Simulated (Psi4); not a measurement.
# UCCSD(T)/6-311G(d,p) (sweep point 6) run of CH (SMILES [CH])

What is the vertical ionisation energy of CH at UCCSD(T)/6-311G** (sweep point 6)? The job is set up through a Python script.

Program for the calculation: Psi4 1.11.

**Experimental background.**

**Q: What was measured, and how?**

A: Both sources treat gas-phase CH. One fits rovibronic lines from laboratory and stellar spectra together [1]. The other records the C²Σ⁺–X²Π bands by pulsed cavity ring-down spectroscopy in a supersonic acetylene/argon slit-jet plasma, and fits them jointly with earlier lines [2]. Uncertainties on the fitted constants are one standard deviation. Values are for ¹²CH unless ¹³CH is named.

**Q: How long is the bond?**

A: In the X²Π ground state the equilibrium length is 1.1198 Å [1]. It is 1.1037 Å in A²Δ and 1.1637 Å in B²Σ⁻ [1]; the last appears to rest on two fitted levels, v = 0 and 1.

For C²Σ⁺ the sources disagree: 1.12777 Å [1] against 1.115798 ± 0.000017 Å [2]. The second is consistent with the equilibrium rotational constant of 14.5634 ± 0.0004 cm⁻¹ [2]. The first is the length that follows from the v = 0 constant, so it appears to be an r₀ value listed as r_e, and the shorter length is the one to compare with a computed minimum.

**Q: What are the rotational constants of the individual levels?**

A: For v = 0 they are 14.19225 ± 0.00006 cm⁻¹ in X²Π, 14.57906 ± 0.00006 cm⁻¹ in A²Δ and 12.6403 ± 0.0002 cm⁻¹ in B²Σ⁻ [1]. Ground-state ¹³CH has 14.1084 ± 0.0001 cm⁻¹ [1].

For C²Σ⁺, v = 0, the two fits give 14.25572 ± 0.00009 cm⁻¹ [1] and 14.25556 ± 0.00004 cm⁻¹ [2], the latter from a larger set of lines. The constant falls to 13.5144 ± 0.0003 cm⁻¹ in v = 1 and 12.6058 ± 0.0004 cm⁻¹ in v = 2 [2].

**Q: What are the vibrational frequencies?**

A: The ground-state fundamental lies at 2732.979 ± 0.001 cm⁻¹, and at 2725.167 ± 0.002 cm⁻¹ in ¹³CH [1]. The harmonic frequency of the ground state is 2860.92 cm⁻¹ [1]. Anharmonicity thus lowers the fundamental by 128 cm⁻¹, and a harmonic calculation is to be set against the higher figure.

The harmonic frequency is 2923.38 cm⁻¹ in A²Δ [1]. In C²Σ⁺ it is 2853.17 cm⁻¹ [1] or 2853.42 ± 0.03 cm⁻¹ [2].

**Q: What are the electronic and dissociation energies?**

A: Measured between potential minima, A²Δ lies 23148.74 cm⁻¹ above the ground state [1]. C²Σ⁺ lies 31809.64 cm⁻¹ [1] or 31809.54 ± 0.01 cm⁻¹ [2] above it. The C–X origin between the v = 0 levels is at 31791.6484 ± 0.0006 cm⁻¹ [2].

The spin-orbit constant for v = 0 is 28.143 ± 0.008 cm⁻¹ in ground-state ¹³CH and −1.102 ± 0.001 cm⁻¹ in A²Δ of ¹²CH [1].

The ground-state well depth D_e is 29374 ± 10 cm⁻¹, quoted from earlier work [1]. The dissociation energy from the lowest level, D₀, is given as 27960 ± 10 cm⁻¹ [1]. The two differ by the zero-point energy and do not appear to be independent determinations.

Sources

[1] "CH in stellar atmospheres: an extensive linelist" (2014, arXiv:1410.4005)
[2] "Cavity Ring-down UV spectroscopy of the C$^2\Sigma^+$-X$^2\Pi$ electronic transition of CH" (2019, arXiv:1905.00251)

The runs below aren't set against these values.

**1. The structure to begin with**

CH has 2 atoms, charge 0, and is taken as a doublet. As SMILES, `[CH]`. The coordinates come from a GFN2-xTB relaxation.

Bond lengths: C1–H2 1.114 Å.

**2. A single-point energy at UCCSD(T)/6-311G(d,p) (sweep point 6)**

Contents of job.py:

```python
import psi4

psi4.set_memory(1600000000)
psi4.set_num_threads(1)
psi4.set_output_file('output.dat', False)

mol = psi4.geometry("""
0 2
C      0.000000     0.000000     0.000000
H      0.000000     0.000000     1.114340
symmetry c1
""")

psi4.set_options({
    'basis': '6-311G**',
    'reference': 'uhf',
    'puream': True,
    'scf_type': 'pk',
    'num_frozen_docc': 1,
    'maxiter': 150,
})

result = psi4.energy("ccsd(t)", molecule=mol)
print('E =', round(result, 9))
```

Command:

```bash
$ python job.py
```

output.dat:

```text
[...]
  Running in c1 symmetry.
[...]
  Nuclear repulsion =    2.849276938833749
[...]
  Multiplicity = 2
[...]
  Nalpha       = 4
  Nbeta        = 3
[...]
    Number of basis functions: 24
[...]
   @UHF iter   1:   -38.26542047796022   -7.98391e-01   5.03455e-03 ADIIS/DIIS
[...]
   @UHF iter  11:   -38.27715205917391   -2.38742e-12   6.12256e-09 DIIS
[...]
   @S^2 Observed:                7.568458087E-01
[...]
    Orbital Energies [Eh]
    ---------------------
    Alpha Occupied:
       1A    -11.318748     2A     -0.878019     3A     -0.469624
       4A     -0.420887
    Alpha Virtual:
       5A      0.046694     6A      0.171999     7A      0.467614
       8A      0.555424     9A      0.625784    10A      0.632086
      11A      0.798479    12A      1.310537    13A      1.336450
      14A      1.539927    15A      1.540680    16A      1.765764
      17A      2.106706    18A      2.109351    19A      2.567892
      20A      2.770075    21A      2.948672    22A      2.975405
      23A      3.459921    24A     24.598888
[...]
  @UHF Final Energy:   -38.27715205917391
   => Energetics <=
    Nuclear Repulsion Energy =              2.8492769388337487
    One-Electron Energy =                 -56.6559321531270683
    Two-Electron Energy =                  15.5295031551194089
    Total Energy =                        -38.2771520591739147
  UHF NO Occupations:
  HONO-2 :    2  A 1.9996551
  HONO-1 :    3  A 1.9969176
[...]
 Multipole Moments:
 ------------------------------------------------------------------------------------
     Multipole            Electronic (a.u.)      Nuclear  (a.u.)        Total (a.u.)
 ------------------------------------------------------------------------------------
 L = 1.  Multiply by 2.5417464519 to convert [e a0] to [Debye]
 Dipole X            :          0.0000000            0.0000000            0.0000000
 Dipole Y            :         -0.0000000            0.0000000           -0.0000000
 Dipole Z            :         -0.3120262            0.9637212            0.6516950
 Magnitude           :                                                    0.6516950
[...]
      * MP2 total energy                      =  -38.362355562746778
[...]
      * CCSD total energy                     =  -38.387330359325929
[...]
      * CCSD(T) total energy                     =  -38.389491283234882
```

The script printed:

```text
E = -38.389491283
```

Run time: 5.4 s. Hardware: 1 thread of Intel Xeon Platinum 8488C (Sapphire Rapids), shared host; peak memory 0.18 GiB.

**3. The singlet cation, same level**

Contents of run.py:

```python
import psi4

psi4.set_memory(1600000000)
psi4.set_num_threads(1)
psi4.core.set_output_file('output.dat', False)

molecule = psi4.geometry("""
1 1
C      0.000000     0.000000     0.000000
H      0.000000     0.000000     1.114340
symmetry c1
""")

psi4.set_options({
    'basis': '6-311G**',
    'puream': True,
    'scf_type': 'pk',
    'num_frozen_docc': 1,
})

result = psi4.energy('ccsd(t)', molecule=molecule)
print(f'total energy {result:.8f} hartree = {result * 27.211386:.5f} eV')
for k, v in sorted(psi4.core.scalar_variables().items()):
    print(f'{k:45s} {v:18.10f}')
```

Command:

```bash
$ python run.py
```

output.dat:

```text
[...]
  Running in c1 symmetry.
[...]
  Nuclear repulsion =    2.849276938833749
[...]
  Multiplicity = 1
[...]
  Nalpha       = 3
  Nbeta        = 3
[...]
    Number of basis functions: 24
[...]
   @RHF iter   1:   -37.84428326056486   -3.77253e-01   1.15248e-02 ADIIS/DIIS
[...]
   @RHF iter   8:   -37.90457411035369   -8.73968e-13   4.54648e-09 DIIS
[...]
    Orbital Energies [Eh]
    ---------------------
    Doubly Occupied:
       1A    -11.837063     2A     -1.254661     3A     -0.876343
    Virtual:
       4A     -0.330775     5A     -0.330775     6A     -0.093204
       7A      0.154685     8A      0.271726     9A      0.271726
      10A      0.279393    11A      0.449613    12A      0.938677
      13A      0.938677    14A      1.154999    15A      1.154999
      16A      1.377565    17A      1.721119    18A      1.721119
      19A      2.186571    20A      2.365181    21A      2.526027
      22A      2.526027    23A      3.029608    24A     24.081541
[...]
  @RHF Final Energy:   -37.90457411035369
   => Energetics <=
    Nuclear Repulsion Energy =              2.8492769388337487
    One-Electron Energy =                 -53.5715671108464875
    Two-Electron Energy =                  12.8177160616590555
    Total Energy =                        -37.9045741103536855
[...]
 Multipole Moments:
 ------------------------------------------------------------------------------------
     Multipole            Electronic (a.u.)      Nuclear  (a.u.)        Total (a.u.)
 ------------------------------------------------------------------------------------
 L = 1.  Multiply by 2.5417464519 to convert [e a0] to [Debye]
 Dipole X            :          0.0000000            0.0000000            0.0000000
 Dipole Y            :         -0.0000000            0.0000000           -0.0000000
 Dipole Z            :         -0.1975589            0.9637212            0.7661623
 Magnitude           :                                                    0.7661623
[...]
      * MP2 total energy                      =  -37.977744923553217
[...]
      * CCSD total energy                     =  -38.008111943835821
[...]
      * CCSD(T) total energy                  =  -38.009764219233432
```

On the terminal:

```text
total energy -38.00976422 hartree = -1034.29837 eV
(T) CORRECTION ENERGY                              -0.0016522754
CC D1 DIAGNOSTIC                                    0.0220512142
CC D2 DIAGNOSTIC                                    0.2462183374
CC NEW D1 DIAGNOSTIC                                0.0220512142
CC T1 DIAGNOSTIC                                    0.0113843319
CCSD CORRELATION ENERGY                            -0.1035378335
CCSD DOUBLES ENERGY                                -0.1035378335
CCSD ITERATIONS                                    11.0000000000
CCSD OPPOSITE-SPIN CORRELATION ENERGY              -0.0980975361
CCSD SAME-SPIN CORRELATION ENERGY                  -0.0054402974
CCSD SINGLES ENERGY                                 0.0000000000
CCSD TOTAL ENERGY                                 -38.0081119438
CCSD(T) CORRELATION ENERGY                         -0.1051901089
CCSD(T) TOTAL ENERGY                              -38.0097642192
CURRENT CORRELATION ENERGY                         -0.1051901089
CURRENT ENERGY                                    -38.0097642192
CURRENT REFERENCE ENERGY                          -37.9045741104
DD SOLVATION ENERGY                                 0.0000000000
HF KINETIC ENERGY                                  37.9063496647
HF POTENTIAL ENERGY                               -75.8109237751
HF TOTAL ENERGY                                   -37.9045741104
HF VIRIAL RATIO                                     1.9999531594
MP2 CORRELATION ENERGY                             -0.0731708132
MP2 DOUBLES ENERGY                                 -0.0731708132
MP2 OPPOSITE-SPIN CORRELATION ENERGY               -0.0679636099
MP2 SAME-SPIN CORRELATION ENERGY                   -0.0052072033
MP2 SINGLES ENERGY                                 -0.0000000000
MP2 TOTAL ENERGY                                  -37.9777449236
NUCLEAR REPULSION ENERGY                            2.8492769388
ONE-ELECTRON ENERGY                               -53.5715671108
PCM POLARIZATION ENERGY                             0.0000000000
PE ENERGY                                           0.0000000000
SCF ITERATION ENERGY                              -37.9045741104
SCF ITERATIONS                                      8.0000000000
SCF TOTAL ENERGY                                  -37.9045741104
TWO-ELECTRON ENERGY                                12.8177160617
```

Run time: 4.8 s. Hardware: 1 thread of Intel Xeon Platinum 8488C (Sapphire Rapids), shared host; peak memory 0.18 GiB.

**4. Outcome**

Level: UCCSD(T)/6-311G** (sweep point 6), 1 core orbital frozen.

```
                                                              quantity         value
                                              doublet CH: total energy  -38.38949 Eh
doublet CH: HOMO energy (Hartree–Fock orbitals) (highest over α and β)     -11.45 eV
 doublet CH: LUMO energy (Hartree–Fock orbitals) (lowest over α and β)       1.27 eV
                doublet CH: correlation energy (1 core orbital frozen)    -112.3 mEh
                                            doublet CH: (T) correction     -2.16 mEh
                         doublet CH: ⟨S²⟩ of the reference determinant         0.757
                                             doublet CH: T1 diagnostic         0.015
                                          singlet cation: total energy  -38.00976 Eh
                   singlet cation: HOMO energy (Hartree–Fock orbitals)     -23.85 eV
                   singlet cation: LUMO energy (Hartree–Fock orbitals)      -9.00 eV
                 singlet cation: HOMO–LUMO gap (Hartree–Fock orbitals)      14.85 eV
            singlet cation: correlation energy (1 core orbital frozen)    -105.2 mEh
                                        singlet cation: (T) correction     -1.65 mEh
                                         singlet cation: T1 diagnostic         0.011
                    vertical ionisation energy (to the singlet cation)     10.333 eV
```

What this shows: Removing an electron at fixed nuclei costs 10.33 eV (238 kcal/mol). The triples (doublet CH) make up 1.9 % of the correlation energy. The triples (singlet cation) make up 1.6 % of the correlation energy.
